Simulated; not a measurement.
# C4H5F: one molecule under many settings

How do the results and run time of C4H5F respond when the settings are drawn wide?

The runs use an electronic-structure code, Gaussian basis; the settings change from run to run.

### Step 1. The relaxed structure

The structure was relaxed beforehand with PBE0-D4 in a triple-zeta def2 set.

10 atoms, charge 0, spin multiplicity 1.

Atoms are counted from 1 here; the program's logs count them from 0.

Bond lengths: C1–C2 1.199 Å, C1–H6 1.065 Å, C2–C3 1.457 Å, C3–C4 1.512 Å, C3–F5 1.390 Å, C3–H7 1.096 Å, C4–H8 1.091 Å, C4–H9 1.091 Å, C4–H10 1.090 Å. Angles: C2–C1–H6 179.5°, C1–C2–C3 178.6°, C2–C3–C4 112.7°, C2–C3–F5 109.4°, C2–C3–H7 108.9°, C4–C3–F5 108.9°, C4–C3–H7 110.3°, F5–C3–H7 106.4°, C3–C4–H8 109.6°, C3–C4–H9 110.0°, C3–C4–H10 110.1°, H8–C4–H9 109.0°, H8–C4–H10 109.3°, H9–C4–H10 108.8°.

As a file:

```
C    -1.5490    1.6638   -0.1942
C    -0.5992    0.9406   -0.3080
C     0.5577    0.0605   -0.4112
C     0.4994   -1.0949    0.5627
F     0.6421   -0.4430   -1.7036
H    -2.3934    2.3056   -0.1025
H     1.4672    0.6503   -0.2489
H     1.3814   -1.7245    0.4368
H     0.4738   -0.7193    1.5868
H    -0.3968   -1.6901    0.3850
```

### Step 2. HSE06/def2-SVP

This run has charge -1, multiplicity 2, a point charge of 2.00 e beside it, D3(BJ) with three-body dispersion.

in.yaml

```yaml
crystal:
  periodic: [false, false, false]
  atoms:
    - {symbol: C, position_ang: [-1.549007, 1.663751, -0.194152]}
    - {symbol: C, position_ang: [-0.599212, 0.940606, -0.307956]}
    - {symbol: C, position_ang: [0.557685, 0.060529, -0.411225]}
    - {symbol: C, position_ang: [0.499427, -1.094912, 0.562662]}
    - {symbol: F, position_ang: [0.642065, -0.443008, -1.703641]}
    - {symbol: H, position_ang: [-2.393373, 2.305594, -0.102536]}
    - {symbol: H, position_ang: [1.467203, 0.650289, -0.248875]}
    - {symbol: H, position_ang: [1.381356, -1.724472, 0.436815]}
    - {symbol: H, position_ang: [0.473795, -0.719343, 1.586812]}
    - {symbol: H, position_ang: [-0.396838, -1.690133, 0.384998]}
basis:
  gaussian: {orbitals: def2-SVP, point_charges: [{charge: 2.00, position_ang: [5.778, 0.250, 0.600]}]}
total_charge: -1
magnetization: {spin_polarized: true, initial_magnetization: 1}
hamiltonian: {xc: {name: HSE06}, dispersion: d3bjatm}
output: {forces: true}
```

On the command line:

```console
dft run in.yaml --threads 2 --pin off --events-out ev --progress --plain --max-ram 4352MiB
```

The log of the run, shortened:

```text
Functional definition: HSE06
  name "HSE06"
  cite "Heyd, Scuseria & Ernzerhof, J. Chem. Phys. 118, 8207 (2003) doi:10.1063/1.1564060"
  cite "Krukau, Vydrov, Izmaylov & Scuseria, J. Chem. Phys. 125, 224106 (2006) doi:10.1063/1.2404663"
  cite "Heyd & Scuseria, J. Chem. Phys. 120, 7274 (2004) doi:10.1063/1.1668634"
  cite "Ernzerhof & Perdew, J. Chem. Phys. 109, 3313 (1998) doi:10.1063/1.476928"
  cite "Perdew, Burke & Ernzerhof, Phys. Rev. Lett. 77, 3865 (1996) doi:10.1103/PhysRevLett.77.3865"
  parent pbe
[...]
  # The whole range is PBE's own exchange, as in plane waves. The composition of these papers is wPBEh.
[...]
970 factors; integrals over basis functions are off by at most 1.4e-3 eV
86 factors; integrals over basis functions are off by at most 3.0e-7 eV
[...]
a density is far from that of the atoms, so the factors are made again for it
1022 factors; integrals over basis functions are off by at most 1.5e-3 eV
86 factors; integrals over basis functions are off by at most 2.5e-7 eV
mean field -6933.75665414 eV, -254.8108571704 hartree, gradient 3.7e-5 eV, S^2 0.751973; 0 other end points of the search recorded, 0 dependent functions left out
[...]
reference -6933.75668911 eV, -254.8108584558 hartree; 20, 19 occupied and 75, 76 virtual orbitals, 1022 factors
Total energy: -6933.86133011 eV, -254.8147039416 hartree
Atom 0 at    -1.549007     1.663751    -0.194152 Å, force    -1.571566     1.649494     0.279425 eV/Å
Atom 1 at    -0.599212     0.940606    -0.307956 Å, force     2.108452    -2.498431    -0.310707 eV/Å
Atom 2 at     0.557685     0.060529    -0.411225 Å, force    -2.889987     0.085386     0.058339 eV/Å
Atom 3 at     0.499427    -1.094912     0.562662 Å, force    -0.591320     0.505787    -0.578989 eV/Å
Atom 4 at     0.642065    -0.443008    -1.703641 Å, force     0.407616    -0.048148    -0.233879 eV/Å
Atom 5 at    -2.393373     2.305594    -0.102536 Å, force    -0.258280     0.214896     0.032871 eV/Å
Atom 6 at     1.467203     0.650289    -0.248875 Å, force     3.199867     0.186431     0.533282 eV/Å
Atom 7 at     1.381356    -1.724472     0.436815 Å, force     1.087796    -0.110847     0.002376 eV/Å
Atom 8 at     0.473795    -0.719343     1.586812 Å, force     0.105711     0.226172     0.512833 eV/Å
Atom 9 at    -0.396838    -1.690133     0.384998 Å, force    -0.207840    -0.241408    -0.030278 eV/Å
Dipole moment:    -1.349501    -0.127041    -0.066596 e Å
```

Wall time 11 s (2 threads of Arm Neoverse V1, shared host).

Largest force 3.284 eV/Å, ⟨S²⟩ 0.752.

### Step 3. PBE/def2-TZVPP

Options: multiplicity 3, a point charge of 2.00 e beside it, D3(BJ) dispersion.

in.yaml: that of step 2 with these lines changed.

```diff
@@ -14,6 +14,5 @@
 basis:
-  gaussian: {orbitals: def2-SVP, point_charges: [{charge: 2.00, position_ang: [5.778, 0.250, 0.600]}]}
-total_charge: -1
-magnetization: {spin_polarized: true, initial_magnetization: 1}
-hamiltonian: {xc: {name: HSE06}, dispersion: d3bjatm}
+  gaussian: {orbitals: def2-TZVPP, point_charges: [{charge: 2.00, position_ang: [4.943, 0.565, -0.688]}]}
+magnetization: {spin_polarized: true, initial_magnetization: 2}
+hamiltonian: {xc: {name: PBE}, dispersion: d3bj}
 output: {forces: true}
```

Launched as before.

The log of the run, shortened:

```text
Functional definition: PBE
  name "PBE"
  cite "Perdew, Burke & Ernzerhof, Phys. Rev. Lett. 77, 3865 (1996) doi:10.1103/PhysRevLett.77.3865"
  parent pbe
[...]
1171 factors; their error is unknown
[...]
mean field -6934.45386570 eV, -254.8364792229 hartree, gradient 8.1e-6 eV, S^2 2.003444; 8 other end points of the search recorded, 0 dependent functions left out
[...]
reference -6934.45390905 eV, -254.8364808158 hartree; 20, 18 occupied and 205, 207 virtual orbitals, 1171 factors
Total energy: -6934.62474438 eV, -254.8427588985 hartree
Atom 0 at    -1.549007     1.663751    -0.194152 Å, force    -5.315694     4.516706     0.628358 eV/Å
Atom 1 at    -0.599212     0.940606    -0.307956 Å, force     6.622203    -6.175560    -0.565566 eV/Å
Atom 2 at     0.557685     0.060529    -0.411225 Å, force    -3.699570     1.205314    -0.506709 eV/Å
Atom 3 at     0.499427    -1.094912     0.562662 Å, force    -0.030055    -0.045383     0.638033 eV/Å
Atom 4 at     0.642065    -0.443008    -1.703641 Å, force     0.572182     0.144128    -0.378429 eV/Å
Atom 5 at    -2.393373     2.305594    -0.102536 Å, force    -0.315787     0.283478     0.063479 eV/Å
Atom 6 at     1.467203     0.650289    -0.248875 Å, force     3.568193     0.009258    -0.095672 eV/Å
Atom 7 at     1.381356    -1.724472     0.436815 Å, force     0.262573    -0.069916    -0.117225 eV/Å
Atom 8 at     0.473795    -0.719343     1.586812 Å, force     0.023378     0.179050     0.214118 eV/Å
Atom 9 at    -0.396838    -1.690133     0.384998 Å, force    -0.078542    -0.140450    -0.093270 eV/Å
Dipole moment:    -1.898937     0.137367     0.386970 e Å
```

It took 19 s on 2 threads of Arm Neoverse V1, shared host; peak memory 0.63 GiB.

Largest force 9.073 eV/Å, dipole 9.33 D, ⟨S²⟩ 2.003.

### Step 4. r2SCANh/6-31G

Set apart from the defaults: atoms shaken by 0.15 Å, a point charge of -1.00 e beside it, the search for lower states set to off.

in.yaml

```yaml
crystal:
  periodic: [false, false, false]
  atoms:
    - {symbol: C, position_ang: [-1.567857, 1.720382, -0.215018]}
    - {symbol: C, position_ang: [-0.380770, 1.051105, -0.497991]}
    - {symbol: C, position_ang: [0.572992, -0.044975, -0.322244]}
    - {symbol: C, position_ang: [0.410173, -1.161187, 0.564136]}
    - {symbol: F, position_ang: [0.604305, -0.401805, -1.568104]}
    - {symbol: H, position_ang: [-2.620688, 2.101375, -0.383717]}
    - {symbol: H, position_ang: [1.328032, 0.410892, -0.457609]}
    - {symbol: H, position_ang: [1.514130, -1.831699, 0.108421]}
    - {symbol: H, position_ang: [0.444275, -0.856398, 1.596676]}
    - {symbol: H, position_ang: [-0.554060, -1.553682, 0.251732]}
basis:
  gaussian: {orbitals: 6-31G, point_charges: [{charge: -1.00, position_ang: [5.579, -0.487, -0.036]}]}
hamiltonian: {xc: {name: r2SCANh}}
scf: {lower_state_search: off}
```

The command is unchanged.

The log of the run, shortened:

```text
Functional definition: r2SCANh
  name "r2SCANh"
  cite "Bursch, Neugebauer, Ehlert & Grimme, J. Chem. Phys. 156, 134105 (2022) doi:10.1063/5.0086040"
  cite "Furness, Kaplan, Ning, Perdew & Sun, J. Phys. Chem. Lett. 11, 8208 (2020) doi:10.1021/acs.jpclett.0c02405"
  cite "Furness, Kaplan, Ning, Perdew & Sun, J. Phys. Chem. Lett. 11, 9248 (2020) doi:10.1021/acs.jpclett.0c03077"
  parent r2scan
[...]
743 factors; integrals over basis functions are off by at most 2.4e-4 eV
[...]
mean field -6933.10404396 eV, -254.7868741888 hartree, gradient 9.4e-6 eV, S^2 0.000000; 0 other end points of the search recorded, 0 dependent functions left out
reference -6933.10404963 eV, -254.7868743973 hartree; 19, 19 occupied and 36, 36 virtual orbitals, 743 factors
Total energy: -6933.10404963 eV, -254.7868743973 hartree
Checks for a lower state left out: stability, starts, cluster_reference, orbital_swaps, neighbouring_geometries, increment
```

Run time: 1.3 s. Hardware: 2 threads of Arm Neoverse V1, shared host.

### Step 5. B97/cc-pVTZ

Set apart from the defaults: high accuracy.

in.yaml

```yaml
crystal:
  periodic: [false, false, false]
  atoms:
    - {symbol: C, position_ang: [-1.549007, 1.663751, -0.194152]}
    - {symbol: C, position_ang: [-0.599212, 0.940606, -0.307956]}
    - {symbol: C, position_ang: [0.557685, 0.060529, -0.411225]}
    - {symbol: C, position_ang: [0.499427, -1.094912, 0.562662]}
    - {symbol: F, position_ang: [0.642065, -0.443008, -1.703641]}
    - {symbol: H, position_ang: [-2.393373, 2.305594, -0.102536]}
    - {symbol: H, position_ang: [1.467203, 0.650289, -0.248875]}
    - {symbol: H, position_ang: [1.381356, -1.724472, 0.436815]}
    - {symbol: H, position_ang: [0.473795, -0.719343, 1.586812]}
    - {symbol: H, position_ang: [-0.396838, -1.690133, 0.384998]}
basis:
  gaussian: {orbitals: cc-pVTZ}
hamiltonian: {xc: {name: B97}}
accuracy: high
```

Same command.

The log of the run, shortened:

```text
Functional definition: B97
  name "B97"
  cite "Becke, J. Chem. Phys. 107, 8554 (1997) doi:10.1063/1.475007"
[...]
      + integral(e_c_pw_opposite_spin*poly(b97_u_opposite, cos0, cos1, cos2))
3820 factors; integrals over basis functions are off by at most 3.6e-9 eV
[...]
mean field -6944.48167357 eV, -255.2049943651 hartree, gradient 3.0e-8 eV, S^2 0.000000; 0 other end points of the search recorded, 0 dependent functions left out
reference -6944.48167578 eV, -255.2049944460 hartree; 19, 19 occupied and 201, 201 virtual orbitals, 3820 factors
Total energy: -6944.48167578 eV, -255.2049944460 hartree
```

It took 39 s on 2 threads of Arm Neoverse V1, shared host; peak memory 1.5 GiB.

### Step 6. PBEsol/cc-pVTZ-DK

Set apart from the defaults: multiplicity 3, atoms shaken by 0.03 Å, D4 dispersion.

in.yaml

```yaml
crystal:
  periodic: [false, false, false]
  atoms:
    - {symbol: C, position_ang: [-1.546442, 1.652821, -0.256495]}
    - {symbol: C, position_ang: [-0.576219, 0.978386, -0.302378]}
    - {symbol: C, position_ang: [0.577653, 0.037557, -0.367485]}
    - {symbol: C, position_ang: [0.523319, -1.080335, 0.557782]}
    - {symbol: F, position_ang: [0.647437, -0.475764, -1.750965]}
    - {symbol: H, position_ang: [-2.325160, 2.279234, -0.084657]}
    - {symbol: H, position_ang: [1.465521, 0.782766, -0.236251]}
    - {symbol: H, position_ang: [1.372879, -1.660620, 0.429513]}
    - {symbol: H, position_ang: [0.503849, -0.701872, 1.525205]}
    - {symbol: H, position_ang: [-0.432729, -1.669319, 0.370113]}
basis:
  gaussian: {orbitals: cc-pVTZ-DK}
magnetization: {spin_polarized: true, initial_magnetization: 2}
hamiltonian: {xc: {name: PBEsol}, dispersion: d4}
```

Same command.

The log of the run:

```text
Functional definition: PBEsol
  name "PBEsol"
  cite "Perdew et al., Phys. Rev. Lett. 100, 136406 (2008) doi:10.1103/PhysRevLett.100.136406"
  cite "Perdew, Burke & Ernzerhof, Phys. Rev. Lett. 77, 3865 (1996) doi:10.1103/PhysRevLett.77.3865"
  parent pbesol
  exchange = pbesol_x
  correlation = pbesol_c
1106 factors; their error is unknown
mean field evaluation 1: about -6888.0528 eV, gradient 6.5e1 eV
mean field evaluation 2: about -6790.3315 eV, gradient 1.4e2 eV
mean field evaluation 4: about -6899.6676 eV, gradient 4.1e1 eV
mean field evaluation 8: about -6910.1079 eV, gradient 1.2e0 eV
mean field evaluation 16: about -6910.0840 eV, gradient 7.8e-2 eV
mean field evaluation 32: about -6910.0862 eV, gradient 1.1e-3 eV
mean field evaluation 64: about -6908.4242 eV, gradient 5.7e0 eV
mean field -6910.08617876 eV, -253.9409832449 hartree, gradient 8.9e-6 eV, S^2 2.004370; 6 other end points of the search recorded, 0 dependent functions left out
reference -6910.08621494 eV, -253.9409845745 hartree; 20, 18 occupied and 200, 202 virtual orbitals, 1106 factors
Total energy: -6910.13869904 eV, -253.9429133296 hartree
Relativity: scalar
```

Wall time 25 s (2 threads of Arm Neoverse V1, shared host); peak memory 0.65 GiB.

⟨S²⟩ 2.004.

(Continued in part 2 of 2.)
